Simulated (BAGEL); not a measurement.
**O3 (ozone): FCI/STO-3G (density fitting with qzvpp-jkfit)**

Aim: the vertical singlet–triplet gap of O3 (ozone) at FCI/STO-3G (density fitting with qzvpp-jkfit), from 2 runs. 

The calculation is run with BAGEL 1.2.2.

8 further runs of the same task are left out: 3 that didn't finish, 5 set aside as unsound or not needed. Runs told in other sessions of the task aren't counted.

**Experimental background.**

Q: Where does the antisymmetric stretch lie?
A: Infrared absorption in solid neon puts ν₃ at 1039 cm⁻¹ at 6.3 K [2] and at 1040.0 cm⁻¹ at 6.5 K [3]. Ozone formed when fragments of H₂O were deposited on a substrate at 10 K absorbs at 1040 cm⁻¹ [1]. These values agree within 1 cm⁻¹, although the surroundings differ.

Q: And the symmetric stretch?
A: A weak band at 1107 cm⁻¹, seen in neon at 6.3 K after laser vaporization of amorphous Mg₂SiO₄, is assigned to ν₁; the ν₁ + ν₃ combination was not seen [2].

Q: Can these bands be compared with harmonic frequencies?
A: Not directly. They are anharmonic fundamentals, and the harmonic values lie higher, by some 50 cm⁻¹ for ν₃ and 30 cm⁻¹ for ν₁.

Q: What are the rotational constants?
A: For gaseous ¹⁷O₃, high-resolution infrared spectra give A = 3.2955, B = 0.4154 and C = 0.3682 cm⁻¹ [4]. For ¹⁶O₃ the same paper quotes 3.5000, 0.4413 and 0.3909 cm⁻¹ from earlier work [4]. Both sets belong to the (001) state, with one quantum in ν₃, and so describe neither the ground state nor the equilibrium geometry. The heavier isotope accounts for the smaller constants of ¹⁷O₃.

Q: Where is the strong ultraviolet absorption?
A: The Hartley band was found at 257 nm in ozone ice, made at 22 K by irradiating a 1:1 mixture of solid O₂ and N₂ with 1 keV electrons [5]. This is a value for a molecular solid, not for the free molecule.

Sources

[1] "Water Formation through a Quantum Tunneling Surface Reaction, OH + H2, at 10 K" (2012, arXiv:1202.1035)
[2] "Cold condensation of dust in the ISM" (2015, arXiv:1502.00388)
[3] "Separate silicate and carbonaceous solids formed from mixed atomic and molecular species diffusing in neon ice" (2020, arXiv:2002.10728)
[4] "High Resolution Infrared Spectroscopy in Support of Ozone Atmospheric Monitoring and Validation of the Potential Energy Function" (2022, doi:10.3390/molecules27030911)
[5] "Vacuum ultraviolet photoabsorption spectroscopy of space-related ices: 1 keV electron irradiation of nitrogen- and oxygen-rich ices" (2020, arXiv:2008.01783)

This is context; the session makes no direct comparison.

### Step 1. The structure to begin with

The species is O3 (3 atoms), meant as a singlet with charge 0. As SMILES, `O=[O+][O-]`. The coordinates come from a PBE0-D4/def2-TZVP relaxation.

Bond lengths: O1–O2 1.238 Å, O2–O3 1.238 Å. Angles: O1–O2–O3 118.4°.

### Step 2. A single-point energy at FCI/STO-3G (density fitting with qzvpp-jkfit)

job.json

```json
{ "bagel": [

{
  "title": "molecule",
  "basis": "sto-3g",
  "df_basis": "qzvpp-jkfit",
  "angstrom": true,
  "geometry": [
    { "atom": "O", "xyz": [       0.848700,      -0.535900,       0.409500 ] },
    { "atom": "O", "xyz": [      -0.228900,      -0.317600,      -0.159400 ] },
    { "atom": "O", "xyz": [      -0.619800,       0.853500,      -0.250100 ] }
  ]
},

{ "title": "hf" },

{ "title": "fci", "nstate": 1, "ncore": 3 }

]}
```

On the command line:

```bash
$ BAGEL_NUM_THREADS=1 BAGEL job.json > job.out
```

Standard output:

```text
* using 1 threads per process

  ===============================================================
  ===============================================================

  *** Geometry ***

  { "atom" : "O", "xyz" : [      1.603811,     -1.012704,      0.773843 ] },
  { "atom" : "O", "xyz" : [     -0.432558,     -0.600177,     -0.301222 ] },
  { "atom" : "O", "xyz" : [     -1.171252,      1.612881,     -0.472621 ] },

  Number of auxiliary basis functions:      231

  Since a DF basis is specified, we compute 2- and 3-index integrals:
    o Being stored without compression. Storage requirement is 0.000 GB

  Number of basis functions:       15
  Number of electrons      :       24

    * METHOD: MOLECULE                             0.06

  *** RHF ***

  === Nuclear Repulsion ===
    70.6416483284

      * DIIS with orbital gradients will be used.

  === RHF iteration (sto-3g) ===
      0       -221.09418735          0.06583370           0.00
      1       -221.23229110          0.03388112           0.00
      2       -221.28123210          0.00188253           0.00
      3       -221.28182387          0.00065739           0.00
      4       -221.28190657          0.00025434           0.00
      5       -221.28191721          0.00002892           0.00
      6       -221.28191731          0.00000706           0.00
      7       -221.28191732          0.00000501           0.00
      8       -221.28191732          0.00000048           0.00
      9       -221.28191732          0.00000013           0.00
     10       -221.28191732          0.00000006           0.00
     11       -221.28191732          0.00000002           0.00
     12       -221.28191732          0.00000001           0.00
    * SCF iteration converged.

    * Permanent dipole moment:
           (    0.109426,     0.151811,     0.076200) a.u.

    * METHOD: HF                                   0.07

  ---------------------------
        FCI calculation
  ---------------------------

  Performs exactly the same way as Knowles & Handy 1984 CPL

  o alpha-beta strings
      length:           440
  o size of the space
      determinant space:  48400
      spin-adapted space: 15730

  o single displacement lists (alpha)
      length:          7920
  o single displacement lists (beta)
      length:          7920

     guess   0:   closed 111111111...         open ............

  === FCI iteration ===

      0  0      -221.28191732     2.88e-03      0.14
      1  0      -221.47589206     1.44e-03      0.12
      2  0      -221.51204280     8.13e-04      0.12
      3  0      -221.52243296     4.40e-04      0.12
      4  0      -221.52540352     2.80e-04      0.12
      5  0      -221.52667145     1.49e-04      0.11
      6  0      -221.52706308     7.46e-05      0.11
      7  0      -221.52715011     3.52e-05      0.11
      8  0      -221.52716611     1.83e-05      0.11
      9  0      -221.52717009     8.52e-06      0.11
     10  0      -221.52717122     3.91e-06      0.11
     11  0      -221.52717146     1.75e-06      0.11
     12  0      -221.52717151     8.01e-07      0.11
     13  0      -221.52717152     4.05e-07      0.11
     14  0      -221.52717152     2.44e-07      0.13
     15  0      -221.52717152     1.60e-07      0.11
     16  0      -221.52717152     9.97e-08      0.11
     17  0      -221.52717152     6.43e-08      0.11
     18  0      -221.52717152     3.80e-08      0.11
     19  0      -221.52717152     1.71e-08      0.11
    ** throwing out 1 trial vectors **
     20  0      -221.52717152     9.30e-09      0.11
    ** throwing out 1 trial vectors **
     21  0      -221.52717152     4.81e-09      0.11
    ** throwing out 1 trial vectors **
     22  0      -221.52717152     2.17e-09      0.11
    ** throwing out 1 trial vectors **
     23  0      -221.52717152     9.42e-10      0.11
    ** throwing out 1 trial vectors **
     24  0      -221.52717152     3.77e-10      0.11
    ** throwing out 1 trial vectors **
     25  0      -221.52717152     1.82e-10      0.11
    ** throwing out 1 trial vectors **
     26  0 *    -221.52717152     8.68e-11      0.11

     * ci vector, state   0, <S^2> = 0.0000
       222222222...     0.8820651444
       22222222.2..    -0.3460912929
       2222b2222a..     0.0734066027
       2222a2222b..     0.0734066027
       2222.22222..    -0.0601975883
       2222222a2.b.    -0.0527701448
       2222222b2.a.    -0.0527701448

    * METHOD: FCI                                  3.10

  ===============================================================
```

It took 3.6 s on 1 thread of Intel Xeon Platinum 8259CL at 2.50GHz (Skylake/Cascade Lake), shared host; peak memory 0.13 GiB.

### Step 3. The triplet

input.json

```json
{ "bagel" : [

{
  "title" : "molecule",
  "basis" : "sto-3g",
  "df_basis" : "qzvpp-jkfit",
  "angstrom" : true,
  "geometry" : [
    { "atom" : "O", "xyz" : [       0.848700,      -0.535900,       0.409500 ] },
    { "atom" : "O", "xyz" : [      -0.228900,      -0.317600,      -0.159400 ] },
    { "atom" : "O", "xyz" : [      -0.619800,       0.853500,      -0.250100 ] }
  ]
},

{
  "title" : "hf"
},

{
  "title" : "fci",
  "nstate" : 1,
  "ncore" : 3,
  "nspin" : 2
}

]}
```

On the command line:

```bash
$ BAGEL_NUM_THREADS=1 BAGEL input.json > input.out
```

Standard output:

```text
* using 1 threads per process

  ===============================================================
  ===============================================================

  *** Geometry ***

  { "atom" : "O", "xyz" : [      1.603811,     -1.012704,      0.773843 ] },
  { "atom" : "O", "xyz" : [     -0.432558,     -0.600177,     -0.301222 ] },
  { "atom" : "O", "xyz" : [     -1.171252,      1.612881,     -0.472621 ] },

  Number of auxiliary basis functions:      231

  Since a DF basis is specified, we compute 2- and 3-index integrals:
    o Being stored without compression. Storage requirement is 0.000 GB

  Number of basis functions:       15
  Number of electrons      :       24

    * METHOD: MOLECULE                             0.07

  *** RHF ***

  === Nuclear Repulsion ===
    70.6416483284

      * DIIS with orbital gradients will be used.

  === RHF iteration (sto-3g) ===
      0       -221.09418735          0.06583370           0.00
      1       -221.23229110          0.03388112           0.00
      2       -221.28123210          0.00188253           0.00
      3       -221.28182387          0.00065739           0.00
      4       -221.28190657          0.00025434           0.00
      5       -221.28191721          0.00002892           0.00
      6       -221.28191731          0.00000706           0.00
      7       -221.28191732          0.00000501           0.00
      8       -221.28191732          0.00000048           0.00
      9       -221.28191732          0.00000013           0.00
     10       -221.28191732          0.00000006           0.00
     11       -221.28191732          0.00000002           0.00
     12       -221.28191732          0.00000001           0.00
    * SCF iteration converged.

    * Permanent dipole moment:
           (    0.109426,     0.151811,     0.076200) a.u.

    * METHOD: HF                                   0.09

  ---------------------------
        FCI calculation
  ---------------------------

  Performs exactly the same way as Knowles & Handy 1984 CPL

  o alpha-beta strings
      length:           561
  o size of the space
      determinant space:  32670
      spin-adapted space: 23166

  o single displacement lists (alpha)
      length:          1980
  o single displacement lists (beta)
      length:         19800

     guess   0:   closed 11111111....         open ........11..

  === FCI iteration ===

      0  0      -221.33976347     2.69e-03      0.11
      1  0      -221.45548215     9.37e-04      0.11
      2  0      -221.46646223     3.99e-04      0.09
      3  0      -221.46817826     1.93e-04      0.08
      4  0      -221.46863454     9.40e-05      0.08
      5  0      -221.46873904     5.48e-05      0.10
      6  0      -221.46876883     2.46e-05      0.13
      7  0      -221.46877575     1.07e-05      0.08
      8  0      -221.46877715     6.56e-06      0.07
      9  0      -221.46877754     3.53e-06      0.07
     10  0      -221.46877767     1.80e-06      0.07
     11  0      -221.46877770     8.84e-07      0.08
     12  0      -221.46877772     4.65e-07      0.07
     13  0      -221.46877772     2.92e-07      0.07
     14  0      -221.46877772     1.90e-07      0.07
     15  0      -221.46877772     1.12e-07      0.07
     16  0      -221.46877772     6.08e-08      0.07
     17  0      -221.46877772     3.65e-08      0.07
     18  0      -221.46877772     1.81e-08      0.08
     19  0      -221.46877772     8.06e-09      0.07
    ** throwing out 1 trial vectors **
     20  0      -221.46877772     3.66e-09      0.07
    ** throwing out 1 trial vectors **
     21  0      -221.46877772     1.92e-09      0.07
    ** throwing out 1 trial vectors **
     22  0      -221.46877772     9.98e-10      0.07
    ** throwing out 1 trial vectors **
     23  0      -221.46877772     4.76e-10      0.07
    ** throwing out 1 trial vectors **
     24  0      -221.46877772     2.24e-10      0.07
    ** throwing out 1 trial vectors **
     25  0 *    -221.46877772     9.37e-11      0.07

     * ci vector, state   0, <S^2> = 2.0000
       22222222aa..     0.9533193452
       2222a222a2..    -0.0903045756
       2222222baaa.     0.0818208455
       2222222aaab.     0.0618700577
       2222ab22a2.a    -0.0565803772
       22222a22aa.b     0.0564783585
       22222b22aa.a     0.0556388462
       222b2222aaa.    -0.0538511136
       222ba222a2a.     0.0533431262

    * METHOD: FCI                                  2.15

  ===============================================================
```

Run time: 2.7 s. Hardware: 1 thread of Intel Xeon Platinum 8259CL at 2.50GHz (Skylake/Cascade Lake), shared host; peak memory 0.1 GiB.

### Step 4. Summary of results

Level: FCI/STO-3G (density fitting with qzvpp-jkfit), 3 core orbitals frozen.

| quantity | value |
| --- | --- |
| singlet: total energy | -221.52717 Eh |
| triplet: total energy | -221.46878 Eh |
| vertical energy of the triplet above the singlet | 1.589 eV |

**Reading.** At this shape the triplet lies 1.59 eV (37 kcal/mol) above the singlet. In a minimal basis such a difference can be off by several eV, whatever the method.
